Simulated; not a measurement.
# BSiNH (doublet): one geometry, many settings at a displaced geometry (v1)

What do other methods and options give for BSiNH (doublet) at this geometry, and how long do they take?

The runs use an electronic-structure code, Gaussian basis; the settings change from run to run.

22 further runs of the same task are left out: 10 that didn't finish, 12 set aside as unsound or not needed.

**1. The system**

The geometry is a PBE0/def2-TZVP stationary point (not a proven minimum) with its atoms shifted at random (size 0.040 Å).

4 atoms, charge 0, spin multiplicity 2.

Atoms are counted from 1 here; the program's logs count them from 0.

Bond lengths: B1–N2 1.277 Å, B1–H4 1.149 Å, N2–Si3 1.727 Å. Angles: N2–B1–H4 176.7°, B1–N2–Si3 176.9°.

Geometry (Å):

```xyz
4
charge 0, multiplicity 2
B     0.00234   -0.00185    0.78320
N     0.00150   -0.01799   -0.49416
Si    0.04947    0.04132   -2.21977
H    -0.05331   -0.02149    1.93073
```

**2. BCCD(T) on ROHF/cc-pVDZ**

in.yaml

```yaml
crystal:
  periodic: [false, false, false]
  atoms:
    - {symbol: B, position_ang: [0.002337, -0.001845, 0.783196]}
    - {symbol: N, position_ang: [0.001504, -0.017987, -0.494157]}
    - {symbol: Si, position_ang: [0.049468, 0.041323, -2.219770]}
    - {symbol: H, position_ang: [-0.053309, -0.021491, 1.930732]}
basis:
  gaussian: {orbitals: cc-pVDZ}
magnetization: {spin_polarized: false, initial_magnetization: 1}
correlation: {method: bccd_t, electrons: outside_noble_gas, diis_vectors: 12}
scf: {lower_state_search: off}
```

On the command line:

```console
$ dft run in.yaml --threads 1 --pin off --events-out ev --progress --plain --max-ram 2393MiB
```

Standard output (excerpt; [...] marks lines left out):

```text
Functional definition: HF
  name "HF"
  cite "Fock, Z. Phys. 61, 126 (1930) doi:10.1007/BF01340294"
  parent pbe
[...]
496 factors; integrals over basis functions are off by at most 1.3e-3 eV
[...]
mean field -10030.76420930 eV, -368.6237855954 hartree, gradient 7.2e-6 eV, S^2 0.750000; 0 other end points of the search recorded, 0 dependent functions left out
7 core orbitals not correlated: weight in the atoms' cores, before any rotation towards them, 1.000 or more for the frozen orbitals, at most 0.000 for the correlated occupied ones
reference -10030.76420930 eV, -368.6237855954 hartree; 7, 6 occupied and 37, 38 virtual orbitals, 496 factors
second order -8.16793025 eV of doubles, -0.06460852 eV of singles
cycle   1  -8.46737207 eV  change   -2.3e-1 eV  update   1.0e-1
[...]
cycle  12  -8.88333208 eV  change   -2.4e-6 eV  update   1.2e-5
perturbative correction -0.39971823 eV, -0.0146893741 hartree
Total energy: -10040.04725961 eV, -368.9649314022 hartree
Checks for a lower state left out: stability, starts, cluster_reference, orbital_swaps, neighbouring_geometries, increment
```

Wall time 1.7 s (1 thread of Intel Xeon Platinum 8488C, shared host).

From the report: correlation -9.2831 eV; largest double amplitude 0.08.

**3. BCCD on UHF/cc-pVDZ**

Changes to in.yaml since step 2:

```diff
@@ -9,4 +9,3 @@
   gaussian: {orbitals: cc-pVDZ}
-magnetization: {spin_polarized: false, initial_magnetization: 1}
-correlation: {method: bccd_t, electrons: outside_noble_gas, diis_vectors: 12}
-scf: {lower_state_search: off}
+magnetization: {spin_polarized: true, initial_magnetization: 1}
+correlation: {method: bccd, electrons: outside_noble_gas, diis_vectors: 2}
```

The command is unchanged.

Standard output (excerpt; [...] marks lines left out):

```text
Functional definition: HF
  name "HF"
  cite "Fock, Z. Phys. 61, 126 (1930) doi:10.1007/BF01340294"
  parent pbe
[...]
496 factors; integrals over basis functions are off by at most 1.3e-3 eV
[...]
mean field -10030.90596945 eV, -368.6289951849 hartree, gradient 1.6e-10 eV, S^2 0.789425; 9 other end points of the search recorded, 0 dependent functions left out
determinant -10030.90596945 eV, -368.6289951849 hartree, with singles and doubles -10039.67738377 eV, -368.9513387157 hartree
determinant -10030.90506627 eV, -368.6289619937 hartree, with singles and doubles -10039.67632520 eV, -368.9512998142 hartree
determinant -10030.90504563 eV, -368.6289612353 hartree, with singles and doubles -10039.67630193 eV, -368.9512989588 hartree
determinant -10030.90596945 eV, -368.6289951849 hartree, with singles and doubles -10039.67751594 eV, -368.9513435729 hartree
determinant -10030.90506627 eV, -368.6289619937 hartree, with singles and doubles -10039.67645934 eV, -368.9513047437 hartree
determinant -10030.90504563 eV, -368.6289612353 hartree, with singles and doubles -10039.67643128 eV, -368.9513037125 hartree
7 core orbitals not correlated: weight in the atoms' cores, before any rotation towards them, 1.000 or more for the frozen orbitals, at most 0.000 for the correlated occupied ones
reference -10030.90596945 eV, -368.6289951849 hartree; 7, 6 occupied and 37, 38 virtual orbitals, 496 factors
second order -8.05755327 eV of doubles, -0.00000000 eV of singles
cycle   1  -8.73684653 eV  change    3.5e-2 eV  update   1.4e-2
[...]
cycle  12  -8.74166855 eV  change   -6.4e-8 eV  update   8.7e-6
Total energy: -10039.64763800 eV, -368.9502455789 hartree
```

It took 8.5 s on 1 thread of Intel Xeon Platinum 8488C, shared host.

From the report: ⟨S²⟩ of the determinant 0.789 (pure doublet: 0.75); correlation -8.7417 eV; largest double amplitude 0.08.

**4. MP2 on UHF/cc-pVDZ**

Changes to in.yaml since step 3:

```diff
@@ -10,2 +10,2 @@
 magnetization: {spin_polarized: true, initial_magnetization: 1}
-correlation: {method: bccd, electrons: outside_noble_gas, diis_vectors: 2}
+correlation: {method: mp2, electrons: all}
```

Same command.

Standard output (excerpt; [...] marks lines left out):

```text
Functional definition: HF
  name "HF"
  cite "Fock, Z. Phys. 61, 126 (1930) doi:10.1007/BF01340294"
  parent pbe
[...]
496 factors; integrals over basis functions are off by at most 1.3e-3 eV
[...]
mean field -10030.90596945 eV, -368.6289951849 hartree, gradient 1.6e-10 eV, S^2 0.789425; 7 other end points of the search recorded, 0 dependent functions left out
reference -10030.90596945 eV, -368.6289951849 hartree; 14, 13 occupied and 37, 38 virtual orbitals, 496 factors
second order -8.35415326 eV of doubles, -0.00000000 eV of singles
Total energy: -10039.26012270 eV, -368.9360046544 hartree
```

It took 2.6 s on 1 thread of Intel Xeon Platinum 8488C, shared host.

From the report: ⟨S²⟩ of the determinant 0.789 (pure doublet: 0.75).

**5. CCSD(T) on ROHF/cc-pVDZ**

Changes to in.yaml since step 4:

```diff
@@ -9,3 +9,4 @@
   gaussian: {orbitals: cc-pVDZ}
-magnetization: {spin_polarized: true, initial_magnetization: 1}
-correlation: {method: mp2, electrons: all}
+magnetization: {spin_polarized: false, initial_magnetization: 1}
+hamiltonian: {pseudopotentials: {relativity: scalar}}
+correlation: {method: ccsd_t, electrons: outside_noble_gas}
```

The command is unchanged.

Standard output (excerpt; [...] marks lines left out):

```text
Functional definition: HF
  name "HF"
  cite "Fock, Z. Phys. 61, 126 (1930) doi:10.1007/BF01340294"
  parent pbe
[...]
496 factors; integrals over basis functions are off by at most 1.3e-3 eV
[...]
mean field -10046.45723056 eV, -369.2004934899 hartree, gradient 1.6e-10 eV, S^2 0.750000; 7 other end points of the search recorded, 0 dependent functions left out
[...]
determinant -10046.45723056 eV, -369.2004934899 hartree, with singles and doubles -10055.36778282 eV, -369.5279502457 hartree
determinant -10046.45661415 eV, -369.2004708372 hartree, with singles and doubles -10055.36675606 eV, -369.5279125129 hartree
determinant -10046.45723056 eV, -369.2004934899 hartree, with singles and doubles -10055.36766150 eV, -369.5279457871 hartree
determinant -10046.45661415 eV, -369.2004708372 hartree, with singles and doubles -10055.36663258 eV, -369.5279079751 hartree
[...]
7 core orbitals not correlated: weight in the atoms' cores, before any rotation towards them, 1.000 or more for the frozen orbitals, at most 0.000 for the correlated occupied ones
reference -10046.45723056 eV, -369.2004934899 hartree; 7, 6 occupied and 37, 38 virtual orbitals, 496 factors
second order -8.17209926 eV of doubles, -0.06454677 eV of singles
cycle   1  -8.91042902 eV  change    1.9e-6 eV  update   4.7e-6
perturbative correction -0.37547978 eV, -0.0137986274 hartree
Total energy: -10055.74313937 eV, -369.5417443442 hartree
Relativity: scalar
```

Run time: 9.5 s. Hardware: 1 thread of Intel Xeon Platinum 8488C, shared host.

From the report: correlation -9.2859 eV; T1 0.026; largest double amplitude 0.08.

**6. MP2 on UHF/6-31G***

in.yaml

```yaml
crystal:
  periodic: [false, false, false]
  atoms:
    - {symbol: B, position_ang: [0.002337, -0.001845, 0.783196]}
    - {symbol: N, position_ang: [0.001504, -0.017987, -0.494157]}
    - {symbol: Si, position_ang: [0.049468, 0.041323, -2.219770]}
    - {symbol: H, position_ang: [-0.053309, -0.021491, 1.930732]}
basis:
  gaussian: {orbitals: "6-31G*"}
magnetization: {spin_polarized: true, initial_magnetization: 1}
correlation: {method: mp2, electrons: outside_noble_gas}
```

The command is unchanged.

Standard output (excerpt; [...] marks lines left out):

```text
Functional definition: HF
  name "HF"
  cite "Fock, Z. Phys. 61, 126 (1930) doi:10.1007/BF01340294"
  parent pbe
[...]
476 factors; integrals over basis functions are off by at most 1.3e-3 eV
[...]
mean field -10030.36416633 eV, -368.6090842876 hartree, gradient 6.7e-10 eV, S^2 0.783811; 7 other end points of the search recorded, 0 dependent functions left out
7 core orbitals not correlated: weight in the atoms' cores, before any rotation towards them, 1.000 or more for the frozen orbitals, at most 0.000 for the correlated occupied ones
reference -10030.36416633 eV, -368.6090842876 hartree; 7, 6 occupied and 37, 38 virtual orbitals, 476 factors
second order -7.89301199 eV of doubles, -0.00000000 eV of singles
Total energy: -10038.25717832 eV, -368.8991471282 hartree
```

Run time: 2.5 s. Hardware: 1 thread of Intel Xeon Platinum 8488C, shared host.

From the report: ⟨S²⟩ of the determinant 0.784 (pure doublet: 0.75).

**7. CASSCF(3,2)/6-31G**

Changes to in.yaml since step 6:

```diff
@@ -8,4 +8,5 @@
 basis:
-  gaussian: {orbitals: "6-31G*"}
-magnetization: {spin_polarized: true, initial_magnetization: 1}
-correlation: {method: mp2, electrons: outside_noble_gas}
+  gaussian: {orbitals: 6-31G}
+magnetization: {spin_polarized: false, initial_magnetization: 1}
+correlation: {active_space: {window: {electrons: 3, orbitals: 2}}}
+scf: {lower_state_search: off}
```

Same command.

Standard output (excerpt; [...] marks lines left out):

```text
Functional definition: HF
  name "HF"
  cite "Fock, Z. Phys. 61, 126 (1930) doi:10.1007/BF01340294"
  parent pbe
[...]
430 factors; integrals over basis functions are off by at most 1.9e-4 eV
[...]
mean field -10029.01474425 eV, -368.5594939409 hartree, gradient 6.5e-6 eV, S^2 0.750000; 0 other end points of the search recorded, 0 dependent functions left out
reference -10029.01474425 eV, -368.5594939409 hartree; 14, 13 occupied and 19, 20 virtual orbitals, 430 factors
state -10029.01474425 eV, -368.5594939409 hartree
Total energy: -10029.01474425 eV, -368.5594939409 hartree
Checks for a lower state left out: stability, starts, cluster_reference, orbital_swaps, neighbouring_geometries, increment
```

It took 0.39 s on 1 thread of Intel Xeon Platinum 8488C, shared host.

From the report: 2 determinants; active occupations 2.00, 1.00. With so small a space the active step adds no correlation: the energy is the mean field's.

**8. BCCD(T) on ROHF/6-31G**

Changes to in.yaml since step 7:

```diff
@@ -10,3 +10,4 @@
 magnetization: {spin_polarized: false, initial_magnetization: 1}
-correlation: {active_space: {window: {electrons: 3, orbitals: 2}}}
-scf: {lower_state_search: off}
+correlation: {method: bccd_t, electrons: outside_noble_gas, diis_vectors: 12}
+accuracy: high
+output: {forces: true}
```

Launched as before.

Standard output (excerpt; [...] marks lines left out):

```text
Functional definition: HF
  name "HF"
  cite "Fock, Z. Phys. 61, 126 (1930) doi:10.1007/BF01340294"
  parent pbe
[...]
742 factors; integrals over basis functions are off by at most 3.8e-9 eV
[...]
mean field -10029.01486557 eV, -368.5594983993 hartree, gradient 2.3e-8 eV, S^2 0.750000; 7 other end points of the search recorded, 0 dependent functions left out
[...]
determinant -10029.01486557 eV, -368.5594983993 hartree, with singles and doubles -10034.79266095 eV, -368.7718284633 hartree
determinant -10029.01430518 eV, -368.5594778051 hartree, with singles and doubles -10034.79161960 eV, -368.7717901942 hartree
determinant -10029.01486557 eV, -368.5594983993 hartree, with singles and doubles -10034.79234307 eV, -368.7718167814 hartree
determinant -10029.01430518 eV, -368.5594778051 hartree, with singles and doubles -10034.79131392 eV, -368.7717789606 hartree
7 core orbitals not correlated: weight in the atoms' cores, before any rotation towards them, 1.000 or more for the frozen orbitals, at most 0.000 for the correlated occupied ones
reference -10029.01486557 eV, -368.5594983993 hartree; 7, 6 occupied and 19, 20 virtual orbitals, 742 factors
second order -5.30551466 eV of doubles, -0.02080195 eV of singles
cycle   1  -5.74456023 eV  change    3.3e-2 eV  update   2.1e-2
[...]
cycle  35  -5.74574804 eV  change  -2.9e-10 eV  update  5.9e-10
perturbative correction -0.26443820 eV, -0.0097179247 hartree
[...]
Total energy: -10035.02505181 eV, -368.7803686698 hartree
Atom 0 at     0.002337    -0.001845     0.783196 Å, force    -0.083109    -0.088180    -0.177119 eV/Å
Atom 1 at     0.001504    -0.017987    -0.494157 Å, force     0.059701     0.045624     0.715871 eV/Å
Atom 2 at     0.049468     0.041323    -2.219770 Å, force     0.016167     0.019440    -1.419400 eV/Å
Atom 3 at    -0.053309    -0.021491     1.930732 Å, force     0.007241     0.023115     0.880648 eV/Å
Dipole moment:     0.003662     0.009779     0.260707 e Å
```

Run time: 8 s. Hardware: 1 thread of Intel Xeon Platinum 8488C, shared host.

From the report: correlation -6.0102 eV; largest double amplitude 0.09.

**9. BCCD on UHF/cc-pVDZ**

in.yaml

```yaml
crystal:
  periodic: [false, false, false]
  atoms:
    - {symbol: B, position_ang: [0.002337, -0.001845, 0.783196]}
    - {symbol: N, position_ang: [0.001504, -0.017987, -0.494157]}
    - {symbol: Si, position_ang: [0.049468, 0.041323, -2.219770]}
    - {symbol: H, position_ang: [-0.053309, -0.021491, 1.930732]}
basis:
  gaussian: {orbitals: cc-pVDZ, point_charges: [{charge: 1.00, position_ang: [4.254, -0.517, -0.924]}]}
magnetization: {spin_polarized: true, initial_magnetization: 1}
correlation: {method: bccd, electrons: outside_noble_gas}
output: {forces: true}
```

The command is unchanged.

Standard output (excerpt; [...] marks lines left out):

```text
Functional definition: HF
  name "HF"
  cite "Fock, Z. Phys. 61, 126 (1930) doi:10.1007/BF01340294"
  parent pbe
[...]
496 factors; integrals over basis functions are off by at most 1.3e-3 eV
[...]
mean field -10031.14799461 eV, -368.6378894456 hartree, gradient 7.2e-6 eV, S^2 0.786329; 8 other end points of the search recorded, 0 dependent functions left out
determinant -10031.14799461 eV, -368.6378894456 hartree, with singles and doubles -10039.89273506 eV, -368.9592527297 hartree
determinant -10030.93232734 eV, -368.6299638197 hartree, with singles and doubles -10039.69713459 eV, -368.9520645451 hartree
determinant -10031.14799461 eV, -368.6378894456 hartree, with singles and doubles -10039.89284935 eV, -368.9592569299 hartree
determinant -10030.93232734 eV, -368.6299638197 hartree, with singles and doubles -10039.69734513 eV, -368.9520722824 hartree
7 core orbitals not correlated: weight in the atoms' cores, before any rotation towards them, 1.000 or more for the frozen orbitals, at most 0.000 for the correlated occupied ones
reference -10031.14799461 eV, -368.6378894456 hartree; 7, 6 occupied and 37, 38 virtual orbitals, 496 factors
second order -8.03442079 eV of doubles, -0.00000000 eV of singles
cycle   1  -8.71114305 eV  change    3.4e-2 eV  update   1.3e-2
[...]
cycle  21  -8.71571228 eV  change   -4.3e-8 eV  update   8.5e-8
[...]
Total energy: -10039.86370688 eV, -368.9581859640 hartree
Atom 0 at     0.002337    -0.001845     0.783196 Å, force    -0.231710    -0.084379    -0.949245 eV/Å
Atom 1 at     0.001504    -0.017987    -0.494157 Å, force     0.297232     0.041538     0.224422 eV/Å
Atom 2 at     0.049468     0.041323    -2.219770 Å, force     0.076304    -0.013765    -0.219623 eV/Å
Atom 3 at    -0.053309    -0.021491     1.930732 Å, force     0.011276     0.037806     1.007456 eV/Å
Dipole moment:    -0.211282     0.034947     0.284296 e Å
```

Run time: 9.5 s. Hardware: 1 thread of Intel Xeon Platinum 8488C, shared host.

From the report: ⟨S²⟩ of the determinant 0.786 (pure doublet: 0.75); correlation -8.7157 eV; largest double amplitude 0.08.

**10. CCSD(T) on UHF/cc-pVDZ**

in.yaml

```yaml
crystal:
  periodic: [false, false, false]
  atoms:
    - {symbol: B, position_ang: [0.002337, -0.001845, 0.783196]}
    - {symbol: N, position_ang: [0.001504, -0.017987, -0.494157]}
    - {symbol: Si, position_ang: [0.049468, 0.041323, -2.219770]}
    - {symbol: H, position_ang: [-0.053309, -0.021491, 1.930732]}
basis:
  gaussian: {orbitals: cc-pVDZ, fitting: {mean_field: def2-universal-jkfit}}
magnetization: {spin_polarized: true, initial_magnetization: 1}
correlation: {method: ccsd_t, electrons: outside_noble_gas, diis_vectors: 2}
```

The command is unchanged.

Standard output (excerpt; [...] marks lines left out):

```text
Functional definition: HF
  name "HF"
  cite "Fock, Z. Phys. 61, 126 (1930) doi:10.1007/BF01340294"
  parent pbe
[...]
298 factors; integrals over basis functions are off by at most 2.0e-1 eV
[...]
mean field -10030.90518932 eV, -368.6289665156 hartree, gradient 1.8e-10 eV, S^2 0.789424; 9 other end points of the search recorded, 0 dependent functions left out
determinant -10030.90518932 eV, -368.6289665156 hartree, with singles and doubles -10039.67716434 eV, -368.9513306518 hartree
determinant -10030.90428708 eV, -368.6289333590 hartree, with singles and doubles -10039.67610819 eV, -368.9512918391 hartree
determinant -10030.90426554 eV, -368.6289325674 hartree, with singles and doubles -10039.67608241 eV, -368.9512908916 hartree
determinant -10030.90518932 eV, -368.6289665156 hartree, with singles and doubles -10039.67729844 eV, -368.9513355799 hartree
determinant -10030.90428708 eV, -368.6289333590 hartree, with singles and doubles -10039.67624411 eV, -368.9512968342 hartree
determinant -10030.90426554 eV, -368.6289325674 hartree, with singles and doubles -10039.67621364 eV, -368.9512957145 hartree
7 core orbitals not correlated: weight in the atoms' cores, before any rotation towards them, 1.000 or more for the frozen orbitals, at most 0.000 for the correlated occupied ones
reference -10030.90518932 eV, -368.6289665156 hartree; 7, 6 occupied and 37, 38 virtual orbitals, 298 factors
second order -8.05669815 eV of doubles, -0.00000000 eV of singles
cycle   1  -8.77210965 eV  change   -5.3e-7 eV  update   1.6e-6
perturbative correction -0.36722955 eV, -0.0134954369 hartree
Total energy: -10040.04452852 eV, -368.9648310363 hartree
```

Wall time 7 s (1 thread of Intel Xeon Platinum 8488C, shared host).

From the report: ⟨S²⟩ of the determinant 0.789 (pure doublet: 0.75); correlation -9.1393 eV; T1 0.023; largest double amplitude 0.07.

**11. All runs side by side**

Where basis and cores are those of an earlier UCCSDT(Q)/cc-pVDZ run (-10040.1060 eV), and the state is the same kind, the miss against it is given.

```csv
level,correlated,functions,energy (eV),from UCCSDT(Q) (meV),time
BCCD(T) on ROHF/cc-pVDZ,outside noble gas,51,-10040.0473,58.7,1.7 s
BCCD on UHF/cc-pVDZ,outside noble gas,51,-10039.6476,458.4,8.5 s
MP2 on UHF/cc-pVDZ,all,51,-10039.2601,,2.6 s
CCSD(T) on ROHF/cc-pVDZ (relativity set),outside noble gas,51,-10055.7431,,9.5 s
MP2 on UHF/6-31G*,outside noble gas,51,-10038.2572,,2.5 s
"CASSCF(3,2)/6-31G",,33,-10029.0147,,0.39 s
BCCD(T) on ROHF/6-31G,outside noble gas,33,-10035.0251,,8 s
BCCD on UHF/cc-pVDZ (beside a point charge),outside noble gas,51,-10039.8637,,9.5 s
CCSD(T) on UHF/cc-pVDZ,outside noble gas,51,-10040.0445,61.5,7 s
```

**12. Summary of results**

| quantity | value |
| --- | --- |
| runs | 9 |
| quickest | CASSCF(3,2)/6-31G, 0.39 s |
| slowest | CCSD(T) on ROHF/cc-pVDZ (relativity set), 9.5 s |

In words: Total energies in different bases, with other cores or another treatment of relativity can't be set against each other. CCSD(T) on ROHF/cc-pVDZ (relativity set) took 24 times as long as CASSCF(3,2)/6-31G; the jobs differ in more than the method. Among the correlated runs with a miss given, it spans +59 to +458 meV.
